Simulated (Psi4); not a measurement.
**SiH3Cl (chlorosilane): B3LYP/aug-cc-pVDZ**

Aim: the energy change on altering one bond length of SiH3Cl (chlorosilane) at B3LYP/aug-cc-pVDZ, from 2 runs. Input form: a Python script.

The calculation is run with Psi4 1.11.

6 further runs of the same task are left out: 4 that didn't finish, 2 set aside as unsound or not needed.

**Experimental background.**

From NIST CCCBDB, for the gas: dipole moment 1.31 D.

How close the calculation comes is told below.

## 1. The system as given

SiH3Cl: 5 atoms, total charge 0, spin state singlet. SMILES: `[SiH3]Cl`. The coordinates come from a PBE0-D4/def2-TZVP relaxation.

Bond lengths: Si1–Cl2 2.054 Å, Si1–H3 1.481 Å, Si1–H4 1.481 Å, Si1–H5 1.481 Å. Angles: Cl2–Si1–H3 108.5°, Cl2–Si1–H4 108.5°, Cl2–Si1–H5 108.5°, H3–Si1–H4 110.4°, H3–Si1–H5 110.4°, H4–Si1–H5 110.4°.

## 2. A single-point energy at B3LYP/aug-cc-pVDZ

Input file run.py:

```python
import psi4

psi4.set_memory('1600 MB')
psi4.set_num_threads(1)
psi4.set_output_file('run.log', False)

geom = psi4.geometry("""
0 1
Si
Cl 1 2.053528
H 1 1.480811 2 108.52006
H 1 1.480713 3 110.40053 2 118.82183
H 1 1.480741 4 110.40279 3 -122.35535
symmetry c1
no_reorient
no_com
""")

psi4.set_options({
    'reference': 'rks',
    'puream': True,
    'e_convergence': 1e-09,
    'd_convergence': 1e-08,
    'scf_type': 'pk',
    'dft_radial_points': 99,
    'dft_spherical_points': 590,
})

e, wfn = psi4.energy('b3lyp/aug-cc-pVDZ', return_wfn=True)
psi4.oeprop(wfn, 'QUADRUPOLE', 'MAYER_INDICES', 'LOWDIN_CHARGES', title='B3LYP')
print(f'b3lyp/aug-cc-pVDZ energy: {e:.10f} Eh')
```

Launch:

```bash
python run.py
```

run.log:

```text
[...]
  Running in c1 symmetry.
[...]
  Nuclear repulsion =   86.337215321906783
[...]
  Multiplicity = 1
[...]
  Nalpha       = 17
  Nbeta        = 17
[...]
    Number of basis functions: 81
[...]
   @RKS iter   1:  -751.52859107082509   -2.30252e-01   3.00815e-03 ADIIS/DIIS
[...]
   @RKS iter   9:  -751.57123024541022   -1.13687e-11   3.65961e-09 DIIS
[...]
    Orbital Energies [Eh]
    ---------------------
    Doubly Occupied:
       1A   -101.543597     2A    -66.189501     3A     -9.463331
       4A     -7.223312     5A     -7.217118     6A     -7.217118
       7A     -5.332091     8A     -3.693018     9A     -3.689291
      10A     -3.689291    11A     -0.836663    12A     -0.557596
      13A     -0.399885    14A     -0.390488    15A     -0.390480
      16A     -0.322379    17A     -0.322373
[...]
  @RKS Final Energy:  -751.57123024541022
   => Energetics <=
    Nuclear Repulsion Energy =             86.3372153219067826
    One-Electron Energy =               -1210.0218043377562935
    Two-Electron Energy =                 412.6474053244485276
    DFT Exchange-Correlation Energy =     -40.5340465540092367
    Empirical Dispersion Energy =           0.0000000000000000
    VV10 Nonlocal Energy =                  0.0000000000000000
    Total Energy =                       -751.5712302454102200
[...]
 Multipole Moments:
 ------------------------------------------------------------------------------------
     Multipole            Electronic (a.u.)      Nuclear  (a.u.)        Total (a.u.)
 ------------------------------------------------------------------------------------
 L = 1.  Multiply by 2.5417464519 to convert [e a0] to [Debye]
 Dipole X            :          0.0000006           -0.0000018           -0.0000012
 Dipole Y            :         -0.0002481            0.0001725           -0.0000755
 Dipole Z            :          4.7065125           -5.2501854           -0.5436729
 Magnitude           :                                                    0.5436729
 L = 2.  Multiply by 1.3450342976 to convert [e a0^2] to [Debye ang]
 Quadrupole XX       :        -31.4733379           10.5593352          -20.9140027
 Quadrupole XY       :          0.0002608           -0.0002603            0.0000005
[...]
```

The script printed:

```text
b3lyp/aug-cc-pVDZ energy: -751.5712302454 Eh
```

Run time: 20 s. Hardware: 1 thread of Intel Xeon Platinum 8259CL at 2.50GHz (Skylake/Cascade Lake), shared host; peak memory 1.1 GiB.

## 3. The distorted shape, same level

Input file job.py:

```python
import psi4

psi4.set_memory(1600000000)
psi4.set_num_threads(1)
psi4.set_output_file('psi4.out', False)

mol = psi4.geometry("""
0 1
Si    -0.017442    -1.753530     0.057658
Cl     1.932858    -2.285630     0.418458
H     -0.856342    -2.260430     1.167658
H     -0.440142    -2.357830    -1.226342
H     -0.190800     1.495400    -0.104700
symmetry c1
no_reorient
no_com
""")

psi4.set_options({
    'basis': 'aug-cc-pVDZ',
    'puream': True,
    'e_convergence': 1e-09,
    'd_convergence': 1e-08,
    'scf_type': 'pk',
    'dft_radial_points': 99,
    'dft_spherical_points': 590,
})

energy_value, wavefunction = psi4.energy('b3lyp', molecule=mol, return_wfn=True)
psi4.oeprop(wavefunction, 'WIBERG_LOWDIN_INDICES', 'MULLIKEN_CHARGES', 'LOWDIN_CHARGES', title='B3LYP')
print(f'b3lyp energy: {energy_value:.10f} Eh')
for k, v in sorted(psi4.core.scalar_variables().items()):
    print(f'{k:45s} {v:18.10f}')
```

Launch:

```bash
python job.py
```

psi4.out:

```text
[...]
  Running in c1 symmetry.
[...]
  Nuclear repulsion =   82.380996144496052
[...]
  Multiplicity = 1
[...]
  Nalpha       = 17
  Nbeta        = 17
[...]
    Number of basis functions: 81
[...]
   @RKS iter   1:  -751.31166861626434   -1.86615e-01   3.86261e-03 DIIS/ADIIS
[...]
   @RKS iter  13:  -751.41223729664375   -2.30784e-11   1.71180e-09 DIIS
[...]
    Orbital Energies [Eh]
    ---------------------
    Doubly Occupied:
       1A   -101.573156     2A    -66.239266     3A     -9.492123
       4A     -7.252143     5A     -7.246423     6A     -7.245501
       7A     -5.376752     8A     -3.737547     9A     -3.735544
      10A     -3.732916    11A     -0.861625    12A     -0.565567
      13A     -0.423743    14A     -0.415347    15A     -0.372379
      16A     -0.346198    17A     -0.243244
[...]
  @RKS Final Energy:  -751.41223729664375
   => Energetics <=
    Nuclear Repulsion Energy =             82.3809961444960521
    One-Electron Energy =               -1201.1273253694084815
    Two-Electron Energy =                 407.7229710038026269
    DFT Exchange-Correlation Energy =     -40.3888790755339357
    Empirical Dispersion Energy =           0.0000000000000000
    VV10 Nonlocal Energy =                  0.0000000000000000
    Total Energy =                       -751.4122372966437524
[...]
 Multipole Moments:
 ------------------------------------------------------------------------------------
     Multipole            Electronic (a.u.)      Nuclear  (a.u.)        Total (a.u.)
 ------------------------------------------------------------------------------------
 L = 1.  Multiply by 2.5417464519 to convert [e a0] to [Debye]
 Dipole X            :        -59.1043515           58.8217205           -0.2826310
 Dipole Y            :        124.7982321         -125.7196808           -0.9214487
 Dipole Z            :        -14.6714672           14.6597658           -0.0117014
 Magnitude           :                                                    0.9638905
[...]
  Mulliken Charges: (a.u.)
   Center  Symbol    Alpha    Beta     Spin     Total
       1    SI     7.05912  7.05912  0.00000 -0.11823
       2    CL     8.63354  8.63354  0.00000 -0.26708
       3     H     0.36416  0.36416  0.00000  0.27168
       4     H     0.36411  0.36411  0.00000  0.27177
       5     H     0.57907  0.57907  0.00000 -0.15814
   Total alpha = 17.00000, Total beta = 17.00000, Total charge = -0.00000
  Lowdin Charges: (a.u.)
   Center  Symbol    Alpha    Beta     Spin     Total
       1    SI     6.81926  6.81926  0.00000  0.36148
[...]
```

Standard output:

```text
b3lyp energy: -751.4122372966 Eh
CURRENT ENERGY                                   -751.4122372966
CURRENT REFERENCE ENERGY                         -751.4122372966
DD SOLVATION ENERGY                                 0.0000000000
DFT FUNCTIONAL TOTAL ENERGY                      -751.4122372966
DFT TOTAL ENERGY                                 -751.4122372966
DFT VV10 ENERGY                                     0.0000000000
DFT XC ENERGY                                     -40.3888790755
GRID ELECTRONS ALPHA                               17.0000002550
GRID ELECTRONS BETA                                17.0000002550
GRID ELECTRONS TOTAL                               34.0000005099
NUCLEAR REPULSION ENERGY                           82.3809961445
ONE-ELECTRON ENERGY                             -1201.1273253694
PCM POLARIZATION ENERGY                             0.0000000000
PE ENERGY                                           0.0000000000
SCF ITERATION ENERGY                             -751.4122372966
SCF ITERATIONS                                     13.0000000000
SCF TOTAL ENERGY                                 -751.4122372966
TWO-ELECTRON ENERGY                               407.7229710038
XC GRID RADIAL POINTS                              99.0000000000
XC GRID SPHERICAL POINTS                          590.0000000000
XC GRID TOTAL POINTS                           284160.0000000000
```

Wall time 26 s (1 thread of Intel Xeon Platinum 8259CL at 2.50GHz (Skylake/Cascade Lake), shared host); peak memory 1 GiB.

## 4. What came out

Level: B3LYP/aug-cc-pVDZ.

```
                                                          quantity          value
                                         first shape: total energy  -751.57123 Eh
                                        first shape: dipole moment         1.38 D
                                          first shape: HOMO energy       -8.77 eV
                                          first shape: LUMO energy       -0.66 eV
                                        first shape: HOMO–LUMO gap        8.12 eV
                                     distorted shape: total energy  -751.41224 Eh
                                    distorted shape: dipole moment         2.45 D
                                      distorted shape: HOMO energy       -6.62 eV
                                      distorted shape: LUMO energy       -4.26 eV
                                    distorted shape: HOMO–LUMO gap        2.35 eV
energy change with the Si1–H5 bond stretched from 1.481 to 3.258 Å       4.326 eV
```

In words: One bond (distorted shape) is far stretched, which a spin-restricted single reference describes badly; a broken-symmetry solution may lie lower. With the Si1–H5 bond stretched from 1.481 to 3.258 Å the energy rises by 4.33 eV (417 kJ/mol). The first shape isn't relaxed at this level, so the change isn't measured from a minimum. A restricted reference can't describe the breaking bond well at this length. The measured dipole moment is 1.31 D (NIST CCCBDB); the computed value is 0.07 D (5 %) too high.
